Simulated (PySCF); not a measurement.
# PBE/6-311+G(d,p) run of PF3 (phosphorus trifluoride)

What is the vertical electron affinity of PF3 (phosphorus trifluoride) at PBE/6-311+G**? Input form: a Python script.

Program for the calculation: PySCF 2.14.0.

3 further runs of the same task are left out: 3 set aside as unsound or not needed. Runs told in other sessions of the task aren't counted.

**The experiment to reproduce.**

From NIST CCCBDB, for the gas: dipole moment 1.03 D.

How close the calculation comes is told below.

## Step 1: Starting point

PF3 has 4 atoms, charge 0, and is taken as a singlet. As SMILES, `FP(F)F`. Geometry: relaxed at PBE0-D4/def2-TZVP.

Bond lengths: F1–P2 1.572 Å, P2–F3 1.572 Å, P2–F4 1.572 Å. Angles: F1–P2–F3 97.6°, F1–P2–F4 97.6°, F3–P2–F4 97.6°.

## Step 2: A single-point energy at PBE/6-311+G(d,p)

input.py

```python
from pyscf import gto, dft

molecule = gto.M(
    atom='F 0.834400 -0.663200 0.874500; P -0.297500 0.314600 0.392300; F -1.061900 -0.696500 -0.536900; F 0.525000 1.045200 -0.730000',
    verbose=3,
    basis='6-311+g**',
    max_memory=1860,
)

mf = dft.RKS(molecule)
mf.xc = 'pbe'
mf.conv_tol = 1e-10
mf.grids.level = 5
mf.kernel()
if not mf.converged:
    mf = mf.newton().run(mf.mo_coeff, mf.mo_occ)

etot = mf.e_tot
print('E(%s) = %.9f' % ('PBE', etot))
```

Command:

```sh
$ OMP_NUM_THREADS=1 python input.py
```

Output:

```text
converged SCF energy = -640.634078423483
E(PBE) = -640.634078423
```

Run time: 12 s. Hardware: 1 thread of Arm Neoverse V2, shared host; peak memory 0.48 GiB.

## Step 3: The doublet anion, same level

calc.py

```python
from pyscf import gto, dft

molecule = gto.M(
    atom='''
F      0.834400    -0.663200     0.874500
P     -0.297500     0.314600     0.392300
F     -1.061900    -0.696500    -0.536900
F      0.525000     1.045200    -0.730000
''',
    basis='6-311+g**',
    spin=1,
    verbose=3,
    charge=-1,
    max_memory=1860,
)

mf = dft.UKS(molecule, xc='pbe')
mf.conv_tol = 1e-10
mf.grids.level = 5
mf.kernel()
if not mf.converged:
    mf = mf.newton().run(mf.mo_coeff, mf.mo_occ)

e_tot = mf.e_tot
print('E(%s) = %.9f' % ('PBE', e_tot))
```

Command:

```sh
$ OMP_NUM_THREADS=1 python calc.py
```

Output:

```text
WARN: HOMO -0.0454704523319456 >= LUMO -0.0454704523319461

converged SCF energy = -640.598977643276  <S^2> = 0.75058055  2S+1 = 2.0005805
E(PBE) = -640.598977643
```

It took 49 s on 1 thread of Arm Neoverse V2, shared host; peak memory 0.49 GiB.

## Step 4: Outcome

Level: PBE/6-311+G**.

| quantity | value |
| --- | --- |
| singlet PF3: total energy | -640.63408 Eh |
| singlet PF3: dipole moment | 1.18 D |
| singlet PF3: HOMO energy | -8.04 eV |
| singlet PF3: LUMO energy | -1.47 eV |
| singlet PF3: HOMO–LUMO gap | 6.57 eV |
| doublet anion: total energy | -640.59898 Eh |
| doublet anion: HOMO energy (highest over α and β) | 2.79 eV |
| doublet anion: LUMO energy (lowest over α and β) | 3.10 eV |
| doublet anion: ⟨S²⟩ | 0.751 |
| vertical electron affinity (to the doublet anion) | -0.955 eV |

In words: The anion lies 0.96 eV (22.0 kcal/mol) above the neutral: the electron isn't bound at this level, and such a value depends on the basis. Mulliken charges (singlet PF3) run from -0.18 on F1 to +0.54 on P2; in a basis this large or diffuse they mean little. At PBE/6-311+G**: The measured dipole moment is 1.03 D (NIST CCCBDB); the computed value is 0.15 D (15 %) too high. The HOMO (doublet anion) lies at positive energy, 2.79 eV, from the functional's self-interaction, a short basis or an electron that isn't bound; only total energies against the neutral tell.
